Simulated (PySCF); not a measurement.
# CH3CH2CF2CH3: NMR shifts at several levels of theory

Aim: compute the NMR shifts of CH3CH2CF2CH3 (`CCC(C)(F)F`) at several levels, and see how far they spread and what each costs.

The runs use PySCF 2.14.0, with density-fitted response routines of our own; the level of theory stands in each step. All values are computed, except where a source is named. Atoms are numbered from 0 throughout.

**The experiment to reproduce.**

G. Saielli, R. Bini, A. Bagno, Computational 19F NMR. 2. Organic compounds, RSC Adv. 2014, ESI (exp. from Berger-Braun-Kalinowski 1994 and Everett 1995) reports: 19F shift of F4, F5 against CFCl3 (phase not stated) -93.3 ppm.

The results are compared with them further down.

## (1) The molecule as given

14 atoms, charge 0, multiplicity 1; geometry from: MMFF94s.

Bonds of the start (Å): C0–C1 1.52, C1–C2 1.52, C2–C3 1.51, C2–F4 1.36, C2–F5 1.36, C0–H6 1.09, C0–H7 1.09, C0–H8 1.09, C1–H9 1.10, C1–H10 1.10, C3–H11 1.09, C3–H12 1.09, C3–H13 1.09.

## (2) Geometry optimisation at PBE0-D3(BJ)/def2-SVP

The job: settings as JSON, then the geometry in Å.

```
{"job": {"xc": "PBE0", "basis": "def2-SVP", "d3": "d3bj", "grid": 1, "kind": "geom"}, "charge": 0, "multiplicity": 1}
C      1.910361    -0.258256     0.149515
C      0.430610    -0.564909     0.329616
C     -0.449141     0.508005    -0.296374
C     -1.927702     0.226325    -0.130852
F     -0.169243     0.613845    -1.620221
F     -0.167947     1.712865     0.261619
H      2.517924    -1.044645     0.608360
H      2.174472    -0.201725    -0.911247
H      2.175520     0.693248     0.621213
H      0.216010    -1.536660    -0.129341
H      0.217058    -0.642518     1.401701
H     -2.207129    -0.714919    -0.614007
H     -2.206063     0.184795     0.926621
H     -2.514729     1.024550    -0.596602
```

On the command line:

```bash
OMP_NUM_THREADS=1 python probes_run.py task.json out
```

One launch serves the whole session: the jobs run in the order shown.

The log of the run:

```text
step   0  E = -356.30554291  max force = 0.015030
step   1  E = -356.30673057  max force = 0.002903
step   2  E = -356.30679316  max force = 0.000855
step   3  E = -356.30680216  max force = 0.000135
optimisation converged
```

It took 24 s on 1 thread, shared host.

Along the way:

```tsv
step	energy from step 0 (eV)	largest force component (eV/Å)
0	0.0000	0.7729
1	-0.0323	0.1493
2	-0.0340	0.0440
3	-0.0343	0.0069
```

Close pairs (by a distance rule), those that changed most:

```tsv
bond	before (Å)	after (Å)	change (Å)
C2–F5	1.357	1.366	+0.009
C2–F4	1.357	1.366	+0.009
C2–C3	1.514	1.507	-0.007
C1–C2	1.522	1.516	-0.006
C1–H10	1.096	1.102	+0.006
C1–H9	1.096	1.102	+0.006
C0–H6	1.095	1.099	+0.005
C0–H8	1.095	1.099	+0.005
```

The end geometry stands in the next job.

```tsv
at the end point	value
point group (found at 0.08 Å tolerance)	Cs
rotational constants (GHz, main isotopes)	5.023, 2.687, 2.676
dipole moment (D)	2.11
```

## (3) Nuclear shieldings: PBE0/cc-pVDZ

The job: settings as JSON, then the geometry in Å.

```
{"job": {"kind": "nmr", "xc": "PBE0", "basis": "cc-pVDZ", "pop": true}, "charge": 0, "multiplicity": 1}
C      1.918567    -0.286860     0.128907
C      0.440049    -0.580055     0.314126
C     -0.455248     0.495260    -0.268513
C     -1.935622     0.260297    -0.113095
F     -0.173457     0.635077    -1.598093
F     -0.140090     1.693464     0.307493
H      2.534143    -1.083253     0.570997
H      2.170875    -0.210087    -0.938243
H      2.190739     0.663824     0.609059
H      0.166512    -1.534503    -0.163254
H      0.190527    -0.675910     1.382904
H     -2.226638    -0.676904    -0.606135
H     -2.202907     0.204782     0.950631
H     -2.480254     1.093650    -0.577093
```

Level: GIAO PBE0/cc-pVDZ NMR shielding, non-relativistic, gas phase.

The log of the run:

```text
coarse grid: 11480 points
cycle   1  E = -356.4732650227  dE =  5.719e-01  |g| = 7.301e-01  |ddm| = 6.287e+00
cycle   2  E = -356.4059033644  dE =  6.736e-02  |g| = 9.898e-01  |ddm| = 2.271e+00
cycle   3  E = -356.5709033492  dE = -1.650e-01  |g| = 7.760e-02  |ddm| = 1.258e+00
cycle   4  E = -356.5721492355  dE = -1.246e-03  |g| = 2.563e-02  |ddm| = 1.611e-01
cycle   5  E = -356.5723065568  dE = -1.573e-04  |g| = 3.539e-03  |ddm| = 4.519e-02
cycle   6  E = -356.5723091072  dE = -2.550e-06  |g| = 1.340e-03  |ddm| = 6.821e-03
final grid: 111016 points
cycle   7  E = -356.5802092171  dE = -2.834e-05  |g| = 8.977e-03  |ddm| = 5.379e-02
cycle   8  E = -356.5801983003  dE =  1.092e-05  |g| = 1.190e-02  |ddm| = 3.030e-02
cycle   9  E = -356.5802274141  dE = -2.911e-05  |g| = 9.052e-04  |ddm| = 1.645e-02
cycle  10  E = -356.5802275685  dE = -1.545e-07  |g| = 2.082e-04  |ddm| = 1.580e-03
cycle  11  E = -356.5802275769  dE = -8.358e-09  |g| = 3.381e-05  |ddm| = 3.198e-04
cycle  12  E = -356.5802275771  dE = -2.362e-10  |g| = 1.454e-05  |ddm| = 7.721e-05
converged SCF energy = -356.5802275771

GIAO shielding tensors (ppm)
atom      isotropic    diamagn.    paramagn.     s11        s22        s33       span
  0 C      188.592     244.361     -55.768    181.521    187.304    196.952     15.430
  1 C      162.292     249.646     -87.355    150.985    153.410    182.479     31.493
  2 C       75.242     243.572    -168.331     63.038     69.893     92.794     29.757
  3 C      170.949     248.671     -77.722    155.531    159.313    198.004     42.472
  4 F      318.952     473.746    -154.794    218.570    346.032    392.254    173.684
  5 F      319.064     473.750    -154.686    218.034    345.829    393.329    175.295
  6 H       30.593      28.138       2.456     26.195     27.965     37.621     11.426
  7 H       30.144      29.687       0.457     25.368     29.122     35.942     10.575
  8 H       30.133      29.702       0.431     25.339     29.169     35.892     10.552
  9 H       29.839      32.231      -2.392     25.411     29.910     34.194      8.783
 10 H       29.837      32.235      -2.398     25.397     29.923     34.192      8.795
 11 H       30.156      30.053       0.103     26.675     28.473     35.322      8.647
 12 H       30.157      30.038       0.120     26.689     28.442     35.340      8.650
 13 H       29.782      28.107       1.676     26.554     27.550     35.243      8.688
```

It took 12 s on 1 thread, shared host.

Shifts follow as δ = σ(reference) − σ, with reference shieldings (ppm) from runs at the same level and on the same kind of geometry: 1H TMS 31.29, 13C TMS 196.8, 19F CFCl3 200.9. The references are single molecules in the gas phase, so shifts against H2O, NH3, PH3, H3PO4 or CFCl3 are not on the usual liquid scales and can be off by tens of ppm. Atoms listed in one row are averaged.

```tsv
atoms	environment	σ (ppm)	δ (ppm)	measured
C2	fully substituted sp3 carbon bonded to 2 F	75.2	121.5	–
C1	sp3 CH2	162.3	34.5	–
C3	methyl carbon	170.9	25.8	–
C0	methyl carbon	188.6	8.2	–
H9, H10	hydrogen on an sp3 CH2	29.84	1.45	–
H11, H12, H13	hydrogen on a methyl carbon	30.03	1.26	–
H6, H7, H8	hydrogen on a methyl carbon	30.29	1.00	–
F4, F5	fluorine of a CF2 group	319.0	-118.1	-93.3
```

Measured data from: G. Saielli, R. Bini, A. Bagno, Computational 19F NMR. 2. Organic compounds, RSC Adv. 2014, ESI (exp. from Berger-Braun-Kalinowski 1994 and Everett 1995), against CFCl3.

Charges from the same density, by scheme (e):

```tsv
atoms	Mulliken	IAO	Hirshfeld	ESP fit
C0	-0.08	-0.41	-0.12	-0.33
C1	-0.09	-0.28	-0.08	0.01
C2	0.22	0.58	0.18	0.57
C3	-0.03	-0.45	-0.13	-0.64
F4, F5	-0.22	-0.31	-0.10	-0.24
```

Mayer bond orders: C0–C1 1.09, C1–C2 1.02, C2–C3 1.08, C2–F4 1.07, C2–F5 1.07.

## (4) Shielding tensors: PBE0/cc-pVTZ

The job, as its differences from that of step 3:

```diff
@@ -1,2 +1,2 @@
-{"job": {"kind": "nmr", "xc": "PBE0", "basis": "cc-pVDZ", "pop": true}, "charge": 0, "multiplicity": 1}
+{"job": {"kind": "nmr", "xc": "PBE0", "basis": "cc-pVTZ", "pop": true}, "charge": 0, "multiplicity": 1}
 C      1.918567    -0.286860     0.128907
```

Method: GIAO PBE0/cc-pVTZ NMR shielding, non-relativistic, gas phase.

The log of the run:

```text
coarse grid: 11480 points
cycle   1  E = -356.6020074440  dE =  5.247e-01  |g| = 7.431e-01  |ddm| = 6.966e+00
cycle   2  E = -356.5319638014  dE =  7.004e-02  |g| = 1.041e+00  |ddm| = 2.106e+00
cycle   3  E = -356.6973060360  dE = -1.653e-01  |g| = 8.275e-02  |ddm| = 1.176e+00
cycle   4  E = -356.6985524460  dE = -1.246e-03  |g| = 3.311e-02  |ddm| = 1.725e-01
cycle   5  E = -356.6987842427  dE = -2.318e-04  |g| = 4.085e-03  |ddm| = 5.087e-02
cycle   6  E = -356.6987873154  dE = -3.073e-06  |g| = 1.443e-03  |ddm| = 6.977e-03
final grid: 111016 points
cycle   7  E = -356.6951942169  dE = -9.200e-05  |g| = 8.875e-03  |ddm| = 1.036e-01
cycle   8  E = -356.6951844542  dE =  9.763e-06  |g| = 1.164e-02  |ddm| = 2.914e-02
cycle   9  E = -356.6952104375  dE = -2.598e-05  |g| = 1.065e-03  |ddm| = 1.520e-02
cycle  10  E = -356.6952105921  dE = -1.546e-07  |g| = 3.513e-04  |ddm| = 1.736e-03
cycle  11  E = -356.6952106147  dE = -2.256e-08  |g| = 4.719e-05  |ddm| = 5.287e-04
cycle  12  E = -356.6952106151  dE = -3.993e-10  |g| = 1.987e-05  |ddm| = 9.761e-05
converged SCF energy = -356.6952106151

GIAO shielding tensors (ppm)
atom      isotropic    diamagn.    paramagn.     s11        s22        s33       span
  0 C      180.655     241.986     -61.331    173.927    178.610    189.429     15.502
  1 C      153.387     247.244     -93.857    142.757    144.055    173.350     30.593
  2 C       62.655     234.464    -171.809     49.548     57.298     81.118     31.570
  3 C      161.768     246.162     -84.394    145.845    149.592    189.867     44.022
  4 F      298.822     472.924    -174.102    185.834    332.343    378.291    192.457
  5 F      298.917     472.936    -174.019    185.327    332.050    379.374    194.047
  6 H       30.529      29.110       1.418     26.049     27.849     37.687     11.638
  7 H       30.089      29.503       0.586     25.353     29.042     35.872     10.519
  8 H       30.078      29.507       0.571     25.324     29.090     35.820     10.496
  9 H       29.648      31.608      -1.959     25.111     29.728     34.106      8.995
 10 H       29.647      31.609      -1.962     25.095     29.742     34.103      9.008
 11 H       30.020      29.823       0.196     26.516     28.329     35.215      8.699
 12 H       30.021      29.820       0.201     26.532     28.300     35.232      8.700
 13 H       29.659      29.280       0.379     26.390     27.601     34.986      8.596
```

Wall time 42 s (1 thread, shared host).

This run: δ C2 124.6, C1 33.9, C3 25.5, C0 6.6, H9 1.64, H11 1.39 ppm (means over like atoms).

## (5) Shielding tensors: PBE0/aug-cc-pVDZ

The job, as its differences from that of step 4:

```diff
@@ -1,2 +1,2 @@
-{"job": {"kind": "nmr", "xc": "PBE0", "basis": "cc-pVTZ", "pop": true}, "charge": 0, "multiplicity": 1}
+{"job": {"kind": "nmr", "xc": "PBE0", "basis": "aug-cc-pVDZ", "pop": true}, "charge": 0, "multiplicity": 1}
 C      1.918567    -0.286860     0.128907
```

Level: GIAO PBE0/aug-cc-pVDZ NMR shielding, non-relativistic, gas phase.

The log of the run:

```text
coarse grid: 11480 points
cycle   1  E = -356.5114739403  dE =  5.574e-01  |g| = 6.821e-01  |ddm| = 8.204e+00
cycle   2  E = -356.4509532746  dE =  6.052e-02  |g| = 9.361e-01  |ddm| = 2.554e+00
cycle   3  E = -356.5991657584  dE = -1.482e-01  |g| = 7.993e-02  |ddm| = 1.414e+00
cycle   4  E = -356.6004103474  dE = -1.245e-03  |g| = 2.511e-02  |ddm| = 1.906e-01
cycle   5  E = -356.6005542557  dE = -1.439e-04  |g| = 3.637e-03  |ddm| = 5.658e-02
cycle   6  E = -356.6005569859  dE = -2.730e-06  |g| = 1.268e-03  |ddm| = 9.922e-03
final grid: 111016 points
cycle   7  E = -356.6085154408  dE = -3.526e-05  |g| = 8.884e-03  |ddm| = 1.684e-01
cycle   8  E = -356.6085041539  dE =  1.129e-05  |g| = 1.192e-02  |ddm| = 3.994e-02
cycle   9  E = -356.6085332193  dE = -2.907e-05  |g| = 9.852e-04  |ddm| = 1.939e-02
cycle  10  E = -356.6085333959  dE = -1.766e-07  |g| = 2.309e-04  |ddm| = 1.953e-03
cycle  11  E = -356.6085334060  dE = -1.006e-08  |g| = 3.837e-05  |ddm| = 4.874e-04
cycle  12  E = -356.6085334063  dE = -2.873e-10  |g| = 1.788e-05  |ddm| = 1.309e-04
converged SCF energy = -356.6085334063

GIAO shielding tensors (ppm)
atom      isotropic    diamagn.    paramagn.     s11        s22        s33       span
  0 C      188.536     208.130     -19.595    182.087    187.073    196.447     14.361
  1 C      161.188     223.816     -62.628    150.565    152.378    180.620     30.055
  2 C       75.042     211.395    -136.353     62.528     70.049     92.550     30.021
  3 C      170.479     230.457     -59.978    154.804    160.165    196.469     41.665
  4 F      307.606     474.564    -166.958    199.191    341.074    382.553    183.362
  5 F      307.638     474.681    -167.043    198.712    340.714    383.487    184.776
  6 H       30.562      27.276       3.285     26.113     27.968     37.604     11.491
  7 H       30.138      25.495       4.643     25.487     29.110     35.817     10.330
  8 H       30.126      25.483       4.643     25.457     29.157     35.764     10.308
  9 H       29.661      28.237       1.424     25.173     29.713     34.099      8.926
 10 H       29.660      28.210       1.451     25.158     29.727     34.096      8.938
 11 H       30.024      27.910       2.114     26.524     28.370     35.178      8.655
 12 H       30.026      27.888       2.138     26.540     28.341     35.196      8.655
 13 H       29.673      25.059       4.614     26.341     27.727     34.949      8.609
```

Run time: 26 s. Hardware: 1 thread, shared host.

In short: δ C2 120.1, C1 33.9, C3 24.6, C0 6.6, H9 1.73, H11 1.49 ppm (means over like atoms).

[end of part 1 of 2]
